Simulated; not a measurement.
# CHSi (doublet): correlated methods under varied settings at distance C2–H3 = 1.209 Å

Aim: run CHSi (doublet) at one geometry under a spread of methods and options, and see what each costs and gives.

The runs use an electronic-structure code, Gaussian basis; the settings change from run to run.

19 further runs of the same task are left out: 1 for a mislabelled method, 1 for a known fault of the program, 9 that didn't finish, 8 set aside as unsound or not needed.

### 1 What is computed

The geometry derives from a PBE0/def2-TZVP stationary point (not a proven minimum). One bond is set to the value named and the two fragments are kept rigid.

3 atoms, charge 0, spin multiplicity 2.

Atoms are counted from 1 here; the program's logs count them from 0.

Bond lengths: Si1–C2 1.682 Å, C2–H3 1.209 Å. Angles: Si1–C2–H3 180.0°.

### 2 BCCD(T) on ROHF/6-31G

Input file in.yaml:

```yaml
crystal:
  periodic: [false, false, false]
  atoms:
    - {symbol: Si, position_ang: [0.000000, 0.000000, 1.524634]}
    - {symbol: C, position_ang: [0.000000, 0.000000, -0.157817]}
    - {symbol: H, position_ang: [0.000000, 0.000000, -1.366817]}
basis:
  gaussian: {orbitals: 6-31G}
magnetization: {spin_polarized: false, initial_magnetization: 1}
correlation: {method: bccd_t, electrons: all, diis_vectors: 4}
```

On the command line:

```sh
$ dft run in.yaml --threads 1 --pin off --events-out ev --progress --plain --max-ram 2393MiB
```

The program printed, shortened:

```text
Functional definition: HF
  name "HF"
  cite "Fock, Z. Phys. 61, 126 (1930) doi:10.1007/BF01340294"
  parent pbe
[...]
299 factors; integrals over basis functions are off by at most 2.5e-4 eV
[...]
mean field -8903.02546144 eV, -327.1801510205 hartree, gradient 2.4e-6 eV, S^2 0.750000; 9 other end points of the search recorded, 0 dependent functions left out
[...]
determinant -8903.02546144 eV, -327.1801510205 hartree, with singles and doubles -8907.13016729 eV, -327.3309961782 hartree
determinant -8900.77173822 eV, -327.0973282197 hartree, with singles and doubles -8906.05381178 eV, -327.2914408428 hartree
determinant -8893.58190829 eV, -326.8331068434 hartree, with singles and doubles -8898.64226294 eV, -327.0190714466 hartree
reference -8903.02546144 eV, -327.1801510205 hartree; 11, 10 occupied and 13, 14 virtual orbitals, 299 factors
second order -3.52588004 eV of doubles, -0.01836810 eV of singles
cycle   1  -4.08552146 eV  change    1.9e-2 eV  update   1.3e-2
[...]
cycle   9  -4.09024643 eV  change   -3.3e-6 eV  update   1.8e-5
perturbative correction -0.16469861 eV, -0.0060525623 hartree
Total energy: -8907.28040648 eV, -327.3365173665 hartree
```

Wall time 1.5 s (1 thread of Arm Neoverse V1, shared host).

From the report: correlation -4.2549 eV; largest double amplitude 0.15.

### 3 CCSDT on UHF/6-31G

in.yaml, as its differences from that of step 2:

```diff
@@ -8,3 +8,3 @@
   gaussian: {orbitals: 6-31G}
-magnetization: {spin_polarized: false, initial_magnetization: 1}
-correlation: {method: bccd_t, electrons: all, diis_vectors: 4}
+magnetization: {spin_polarized: true, initial_magnetization: 1}
+correlation: {method: ccsdt, electrons: valence}
```

The command is unchanged.

The program printed, shortened:

```text
Functional definition: HF
  name "HF"
  cite "Fock, Z. Phys. 61, 126 (1930) doi:10.1007/BF01340294"
  parent pbe
[...]
496 factors; integrals over basis functions are off by at most 8.7e-8 eV
[...]
mean field -8903.30743607 eV, -327.1905133970 hartree, gradient 1.7e-6 eV, S^2 1.169091; 10 other end points of the search recorded, 0 dependent functions left out
determinant -8903.30743607 eV, -327.1905133970 hartree, with singles and doubles -8907.01523245 eV, -327.3267724009 hartree
determinant -8902.30724750 eV, -327.1537571449 hartree, with singles and doubles -8905.87036719 eV, -327.2846993784 hartree
determinant -8901.02458090 eV, -327.1066200168 hartree, with singles and doubles -8905.78684991 eV, -327.2816301749 hartree
determinant -8900.76986557 eV, -327.0972594013 hartree, with singles and doubles -8905.92406690 eV, -327.2866728063 hartree
determinant -8900.50345696 eV, -327.0874690652 hartree, with singles and doubles -8903.32952601 eV, -327.1913251873 hartree
6 core orbitals not correlated: weight in the atoms' cores, before any rotation towards them, 1.000 or more for the frozen orbitals, at most 0.000 for the correlated occupied ones
reference -8903.30743607 eV, -327.1905133970 hartree; 5, 4 occupied and 13, 14 virtual orbitals, 496 factors
second order -2.65854840 eV of doubles, -0.00000000 eV of singles
cycle   1  -3.04544035 eV  change   -3.9e-1 eV  update   1.0e-1
[...]
cycle  20  -3.86870933 eV  change   -7.4e-7 eV  update   3.5e-7
Total energy: -8907.17614540 eV, -327.3326858427 hartree
```

Wall time 3.3 s (1 thread of Arm Neoverse V1, shared host).

From the report: ⟨S²⟩ of the determinant 1.169 (pure doublet: 0.75); correlation -3.8687 eV; T1 0.086; largest double amplitude 0.19.

### 4 CISDT/6-31G

Input file in.yaml:

```yaml
crystal:
  periodic: [false, false, false]
  atoms:
    - {symbol: Si, position_ang: [0.000000, 0.000000, 1.524634]}
    - {symbol: C, position_ang: [0.000000, 0.000000, -0.157817]}
    - {symbol: H, position_ang: [0.000000, 0.000000, -1.366817]}
basis:
  gaussian: {orbitals: 6-31G, fitting: {mean_field: def2-universal-jkfit}}
magnetization: {spin_polarized: false, initial_magnetization: 1}
correlation: {active_space: {ras: {orbitals: [4, 1, 13], electrons: 9, max_holes: 3, max_particles: 3}, fixed_orbitals: true}}
scf: {lower_state_search: off}
output: {forces: true}
```

Launched as before.

The program printed, shortened:

```text
Functional definition: HF
  name "HF"
  cite "Fock, Z. Phys. 61, 126 (1930) doi:10.1007/BF01340294"
  parent pbe
[...]
221 factors; integrals over basis functions are off by at most 5.4e-2 eV
[...]
mean field -8903.02505532 eV, -327.1801360959 hartree, gradient 4.9e-7 eV, S^2 0.750000; 0 other end points of the search recorded, 0 dependent functions left out
reference -8903.02505532 eV, -327.1801360959 hartree; 11, 10 occupied and 13, 14 virtual orbitals, 221 factors
state -8906.88986761 eV, -327.3221653277 hartree
[...]
Total energy: -8906.88986761 eV, -327.3221653277 hartree
Atom 0 at     0.000000     0.000000     1.524634 Å, force     0.000000    -0.000000     2.414791 eV/Å
Atom 1 at     0.000000     0.000000    -0.157817 Å, force    -0.000000     0.000000    -5.573484 eV/Å
Atom 2 at     0.000000     0.000000    -1.366817 Å, force     0.000000    -0.000000     3.158692 eV/Å
Dipole moment:     0.000000     0.000000    -0.146968 e Å
Checks for a lower state left out: starts, cluster_reference, orbital_swaps, neighbouring_geometries, increment
```

Wall time 2.2 s (1 thread of Arm Neoverse V1, shared host).

From the report: 32,808 determinants.

### 5 NEVPT4(SD)(9,6)/6-31G

Input file in.yaml:

```yaml
crystal:
  periodic: [false, false, false]
  atoms:
    - {symbol: Si, position_ang: [0.000000, 0.000000, 1.524634]}
    - {symbol: C, position_ang: [0.000000, 0.000000, -0.157817]}
    - {symbol: H, position_ang: [0.000000, 0.000000, -1.366817]}
basis:
  gaussian: {orbitals: 6-31G}
magnetization: {spin_polarized: false, initial_magnetization: 1}
correlation: {method: fic_nevpt4_sd, electrons: outside_noble_gas, active_space: {window: {electrons: 9, orbitals: 6}}}
accuracy: high
```

The command is unchanged.

The program printed:

```text
Functional definition: HF
  name "HF"
  cite "Fock, Z. Phys. 61, 126 (1930) doi:10.1007/BF01340294"
  parent pbe
  exchange = exact_x
  correlation = 0
516 factors; integrals over basis functions are off by at most 3.0e-9 eV
mean field evaluation 1: about -8902.4099 eV, gradient 1.2e1 eV
mean field evaluation 2: about -8902.4124 eV, gradient 1.2e1 eV
mean field evaluation 4: about -8902.9809 eV, gradient 2.7e0 eV
mean field evaluation 8: about -8903.0251 eV, gradient 9.7e-2 eV
mean field evaluation 16: about -8900.6700 eV, gradient 3.6e0 eV
mean field evaluation 32: about -8893.5820 eV, gradient 5.5e-5 eV
mean field evaluation 64: about -8903.0274 eV, gradient 2.1e-1 eV
mean field -8903.02552310 eV, -327.1801532864 hartree, gradient 2.0e-8 eV, S^2 0.750000; 9 other end points of the search recorded, 0 dependent functions left out
reference -8903.02552310 eV, -327.1801532864 hartree; 11, 10 occupied and 13, 14 virtual orbitals, 516 factors
state -8903.88323157 eV, -327.2116734914 hartree
state -8903.88323157 eV, -327.2116734914 hartree; corrected -8906.95240325 eV, -327.3244634701 hartree
Total energy: -8906.95240325 eV, -327.3244634701 hartree
```

Run time: 1.1 s. Hardware: 1 thread of Arm Neoverse V1, shared host.

From the report: 17 determinants; active occupations 2.00, 2.00, 1.99, 1.88, 1.00, 0.13.

### 6 CASSCF(3,4)/6-31G

Input file in.yaml:

```yaml
crystal:
  periodic: [false, false, false]
  atoms:
    - {symbol: Si, position_ang: [0.000000, 0.000000, 1.524634]}
    - {symbol: C, position_ang: [0.000000, 0.000000, -0.157817]}
    - {symbol: H, position_ang: [0.000000, 0.000000, -1.366817]}
basis:
  gaussian: {orbitals: 6-31G, point_charges: [{charge: 0.50, position_ang: [2.841, 0.902, 0.792]}]}
magnetization: {spin_polarized: false, initial_magnetization: 1}
correlation: {active_space: {window: {electrons: 3, orbitals: 4}}}
accuracy: high
```

Launched as before.

The program printed:

```text
Functional definition: HF
  name "HF"
  cite "Fock, Z. Phys. 61, 126 (1930) doi:10.1007/BF01340294"
  parent pbe
  exchange = exact_x
  correlation = 0
516 factors; integrals over basis functions are off by at most 3.0e-9 eV
mean field evaluation 1: about -8902.6101 eV, gradient 1.2e1 eV
mean field evaluation 2: about -8902.6125 eV, gradient 1.2e1 eV
mean field evaluation 4: about -8903.1648 eV, gradient 2.7e0 eV
mean field evaluation 8: about -8903.2147 eV, gradient 9.7e-2 eV
mean field evaluation 16: about -8903.1770 eV, gradient 7.9e-1 eV
mean field evaluation 32: about -8902.9716 eV, gradient 3.2e-1 eV
mean field evaluation 64: about -8903.1590 eV, gradient 1.9e0 eV
mean field -8903.21498599 eV, -327.1871159194 hartree, gradient 3.1e-8 eV, S^2 0.750000; 8 other end points of the search recorded, 0 dependent functions left out
reference -8903.21498599 eV, -327.1871159194 hartree; 11, 10 occupied and 13, 14 virtual orbitals, 516 factors
state -8904.35250339 eV, -327.2289189126 hartree
Total energy: -8904.35250339 eV, -327.2289189126 hartree
```

It took 0.57 s on 1 thread of Arm Neoverse V1, shared host.

From the report: 24 determinants; active occupations 1.89, 0.98, 0.11, 0.02.

### 7 CASCI(1,6)/6-31G

Input file in.yaml:

```yaml
crystal:
  periodic: [false, false, false]
  atoms:
    - {symbol: Si, position_ang: [0.000000, 0.000000, 1.524634]}
    - {symbol: C, position_ang: [0.000000, 0.000000, -0.157817]}
    - {symbol: H, position_ang: [0.000000, 0.000000, -1.366817]}
basis:
  gaussian: {orbitals: 6-31G, fitting: {mean_field: def2-universal-jkfit}}
magnetization: {spin_polarized: false, initial_magnetization: 1}
correlation: {active_space: {window: {electrons: 1, orbitals: 6}, fixed_orbitals: true, states: [{multiplicity: 2, weights: [0.5, 0.5]}]}}
```

The command is unchanged.

The program printed:

```text
Functional definition: HF
  name "HF"
  cite "Fock, Z. Phys. 61, 126 (1930) doi:10.1007/BF01340294"
  parent pbe
  exchange = exact_x
  correlation = 0
221 factors; integrals over basis functions are off by at most 5.4e-2 eV
mean field evaluation 1: about -8902.4116 eV, gradient 1.2e1 eV
mean field evaluation 2: about -8902.7698 eV, gradient 7.3e0 eV
mean field evaluation 4: about -8903.0155 eV, gradient 5.4e-1 eV
mean field evaluation 8: about -8903.0251 eV, gradient 4.9e-7 eV
mean field evaluation 16: about -8893.5639 eV, gradient 5.3e-1 eV
mean field evaluation 32: about -8894.1677 eV, gradient 3.9e0 eV
mean field -8903.02505515 eV, -327.1801360896 hartree, gradient 4.9e-7 eV, S^2 0.750000; 9 other end points of the search recorded, 0 dependent functions left out
reference -8903.02505515 eV, -327.1801360896 hartree; 11, 10 occupied and 13, 14 virtual orbitals, 221 factors
state -8903.02505515 eV, -327.1801360896 hartree
state -8897.89215739 eV, -326.9915055762 hartree
Total energy: -8900.45860627 eV, -327.0858208329 hartree
```

Run time: 0.27 s. Hardware: 1 thread of Arm Neoverse V1, shared host.

From the report: 2 determinants; active occupations (of the averaged states) 0.50, 0.50, 0.00, 0.00, 0.00, 0.00.

### 8 MRCISD+Q(3,6)/6-31G

Input file in.yaml:

```yaml
crystal:
  periodic: [false, false, false]
  atoms:
    - {symbol: Si, position_ang: [0.000000, 0.000000, 1.524634]}
    - {symbol: C, position_ang: [0.000000, 0.000000, -0.157817]}
    - {symbol: H, position_ang: [0.000000, 0.000000, -1.366817]}
basis:
  gaussian: {orbitals: 6-31G}
magnetization: {spin_polarized: false, initial_magnetization: 1}
hamiltonian: {pseudopotentials: {relativity: none}}
correlation: {method: fic_mrcisd_q, electrons: all, active_space: {window: {electrons: 3, orbitals: 6}}}
accuracy: high
```

Launched as before.

The program printed, shortened:

```text
Functional definition: HF
  name "HF"
  cite "Fock, Z. Phys. 61, 126 (1930) doi:10.1007/BF01340294"
  parent pbe
[...]
516 factors; integrals over basis functions are off by at most 3.0e-9 eV
[...]
mean field -8903.02552310 eV, -327.1801532864 hartree, gradient 2.0e-8 eV, S^2 0.750000; 9 other end points of the search recorded, 0 dependent functions left out
reference -8903.02552310 eV, -327.1801532864 hartree; 11, 10 occupied and 13, 14 virtual orbitals, 516 factors
state -8904.27373651 eV, -327.2260242831 hartree
contracted CI cycle   1: correlation 0.00000000 eV, 0.0000000000 hartree, residual 1.30e1 eV
contracted CI cycle   2: correlation -2.64868662 eV, -0.0973374379 hartree, residual 2.63e0 eV
contracted CI cycle   3: correlation -2.80321501 eV, -0.1030162516 hartree, residual 7.88e-1 eV
[...]
contracted CI cycle   7: correlation -2.81805425 eV, -0.1035615834 hartree, residual 1.39e-2 eV
contracted CI cycle   8: correlation -2.81805860 eV, -0.1035617433 hartree, residual 4.88e-3 eV
contracted CI cycle   9: correlation -2.81805910 eV, -0.1035617617 hartree, residual 1.52e-3 eV
contracted CI cycle  10: correlation -2.81805914 eV, -0.1035617633 hartree, residual 4.89e-4 eV
contracted CI cycle  11: correlation -2.81805915 eV, -0.1035617635 hartree, residual 1.71e-4 eV
contracted CI cycle  12: correlation -2.81805915 eV, -0.1035617635 hartree, residual 6.07e-5 eV
contracted CI cycle  13: correlation -2.81805915 eV, -0.1035617635 hartree, residual 2.01e-5 eV
contracted CI cycle  14: correlation -2.81805915 eV, -0.1035617635 hartree, residual 6.02e-6 eV
contracted CI cycle  15: correlation -2.81805915 eV, -0.1035617635 hartree, residual 1.99e-6 eV
state -8904.27373651 eV, -327.2260242831 hartree; corrected -8907.29511963 eV, -327.3370580651 hartree
Total energy: -8907.29511963 eV, -327.3370580651 hartree
```

Wall time 3.4 s (1 thread of Arm Neoverse V1, shared host).

From the report: 90 determinants; active occupations 1.89, 0.97, 0.11, 0.03, 0.00, 0.00.

### 9 NEVPT2(7,4)/6-31G*

Input file in.yaml:

```yaml
crystal:
  periodic: [false, false, false]
  atoms:
    - {symbol: Si, position_ang: [0.000000, 0.000000, 1.524634]}
    - {symbol: C, position_ang: [0.000000, 0.000000, -0.157817]}
    - {symbol: H, position_ang: [0.000000, 0.000000, -1.366817]}
basis:
  gaussian: {orbitals: "6-31G*"}
magnetization: {spin_polarized: false, initial_magnetization: 1}
correlation: {method: sc_nevpt2, electrons: outside_noble_gas, active_space: {window: {electrons: 7, orbitals: 4}, states: [{multiplicity: 2, weights: [0.5, 1, 1, 1]}]}}
output: {forces: true}
```

The command is unchanged.

The program printed, shortened:

```text
Functional definition: HF
  name "HF"
  cite "Fock, Z. Phys. 61, 126 (1930) doi:10.1007/BF01340294"
  parent pbe
[...]
595 factors; integrals over basis functions are off by at most 2.1e-7 eV
[...]
mean field -8904.04293344 eV, -327.2175424269 hartree, gradient 9.6e-7 eV, S^2 0.750000; 6 other end points of the search recorded, 0 dependent functions left out
reference -8904.04293344 eV, -327.2175424269 hartree; 11, 10 occupied and 25, 26 virtual orbitals, 595 factors
state -8903.91200287 eV, -327.2127308172 hartree
state -8903.91200287 eV, -327.2127308172 hartree
state -8900.89723382 eV, -327.1019400982 hartree
state -8895.75537032 eV, -326.9129800998 hartree
state -8903.91200287 eV, -327.2127308172 hartree; corrected -8908.48939437 eV, -327.3809468519 hartree
state -8903.91200287 eV, -327.2127308172 hartree; corrected -8908.48939436 eV, -327.3809468519 hartree
state -8900.89723382 eV, -327.1019400982 hartree; corrected -8907.45600051 eV, -327.3429703283 hartree
state -8895.75537032 eV, -326.9129800998 hartree; corrected -8903.35354174 eV, -327.1922077492 hartree
an earlier search ended where averaged states of different weights were degenerate, so these states were given the mean of their weights and the orbitals were optimised with it
[...]
Total energy: -8906.72675251 eV, -327.3161709587 hartree
Atom 0 at     0.000000     0.000000     1.524634 Å, force     0.000000     0.000000     0.251739 eV/Å
Atom 1 at     0.000000     0.000000    -0.157817 Å, force     0.000000     0.000000    -3.221713 eV/Å
Atom 2 at     0.000000     0.000000    -1.366817 Å, force    -0.000000    -0.000000     2.969974 eV/Å
Dipole moment:     0.000000    -0.000000    -0.203877 e Å
```

Run time: 1.6 s. Hardware: 1 thread of Arm Neoverse V1, shared host.

From the report: 1 determinant; active occupations (of the averaged states) 1.79, 1.79, 1.71, 1.71.

### 10 BCCD on UHF/6-31G

Input file in.yaml:

```yaml
crystal:
  periodic: [false, false, false]
  atoms:
    - {symbol: Si, position_ang: [0.000000, 0.000000, 1.524634]}
    - {symbol: C, position_ang: [0.000000, 0.000000, -0.157817]}
    - {symbol: H, position_ang: [0.000000, 0.000000, -1.366817]}
basis:
  gaussian: {orbitals: 6-31G}
magnetization: {spin_polarized: true, initial_magnetization: 1}
correlation: {method: bccd, electrons: outside_noble_gas}
scf: {lower_state_search: full}
output: {forces: true}
```

Same command.

The program printed, shortened:

```text
Functional definition: HF
  name "HF"
  cite "Fock, Z. Phys. 61, 126 (1930) doi:10.1007/BF01340294"
  parent pbe
[...]
299 factors; integrals over basis functions are off by at most 2.5e-4 eV
[...]
mean field -8903.30737259 eV, -327.1905110643 hartree, gradient 1.6e-6 eV, S^2 1.169087; 16 other end points of the search recorded, 0 dependent functions left out
determinant -8903.30737259 eV, -327.1905110643 hartree, with singles and doubles -8907.01516463 eV, -327.3267699085 hartree
determinant -8902.30718444 eV, -327.1537548276 hartree, with singles and doubles -8905.87030954 eV, -327.2846972598 hartree
determinant -8901.02451918 eV, -327.1066177488 hartree, with singles and doubles -8905.78678412 eV, -327.2816277571 hartree
determinant -8900.76980501 eV, -327.0972571756 hartree, with singles and doubles -8905.92401242 eV, -327.2866708043 hartree
determinant -8900.50335847 eV, -327.0874654460 hartree, with singles and doubles -8903.32941791 eV, -327.1913212148 hartree
6 core orbitals not correlated: weight in the atoms' cores, before any rotation towards them, 1.000 or more for the frozen orbitals, at most 0.000 for the correlated occupied ones
reference -8903.30737259 eV, -327.1905110643 hartree; 5, 4 occupied and 13, 14 virtual orbitals, 299 factors
second order -2.65852660 eV of doubles, -0.00000000 eV of singles
cycle   1  -3.70739821 eV  change    3.9e-4 eV  update   5.1e-2
[...]
cycle  16  -3.67968372 eV  change   -1.6e-8 eV  update   3.6e-7
[...]
Total energy: -8906.98705631 eV, -327.3257369469 hartree
Atom 0 at     0.000000     0.000000     1.524634 Å, force     0.000000    -0.000000     2.480632 eV/Å
Atom 1 at     0.000000     0.000000    -0.157817 Å, force     0.000000    -0.000000    -5.532523 eV/Å
Atom 2 at     0.000000     0.000000    -1.366817 Å, force    -0.000000     0.000000     3.051891 eV/Å
Dipole moment:    -0.000000     0.000000    -0.160889 e Å
```

Run time: 2.2 s. Hardware: 1 thread of Arm Neoverse V1, shared host.

From the report: ⟨S²⟩ of the determinant 1.169 (pure doublet: 0.75); correlation -3.6797 eV; largest double amplitude 0.15.

### 11 All runs side by side

Where basis and cores are those of an earlier FCI/6-31G run (-8907.1938 eV), and the state is the same kind, the miss against it is given.

```csv
level,correlated,functions,energy (eV),from FCI (meV),time
BCCD(T) on ROHF/6-31G,all,24,-8907.2804,,1.5 s
CCSDT on UHF/6-31G,valence,24,-8907.1761,17.7,3.3 s
CISDT/6-31G,outside noble gas,24,-8906.8899,304.0,2.2 s
"NEVPT4(SD)(9,6)/6-31G",outside noble gas,24,-8906.9524,241.4,1.1 s
"CASSCF(3,4)/6-31G (beside a point charge)",,24,-8904.3525,,0.57 s
"CASCI(1,6)/6-31G (mean of several states)",,24,-8900.4586,,0.27 s
"MRCISD+Q(3,6)/6-31G",all,24,-8907.2951,,3.4 s
"NEVPT2(7,4)/6-31G* (mean of several states)",outside noble gas,36,-8906.7268,,1.6 s
BCCD on UHF/6-31G,outside noble gas,24,-8906.9871,206.8,2.2 s
```

### 12 Outcome

```
quantity                                              value
    runs                                                  9
quickest  CASCI(1,6)/6-31G (mean of several states), 0.27 s
 slowest                         MRCISD+Q(3,6)/6-31G, 3.4 s
```

Total energies in different bases, with other cores or another treatment of relativity can't be set against each other. MRCISD+Q(3,6)/6-31G took 13 times as long as CASCI(1,6)/6-31G (mean of several states); the jobs differ in more than the method. Among the correlated runs with a miss given, it spans +18 to +304 meV.
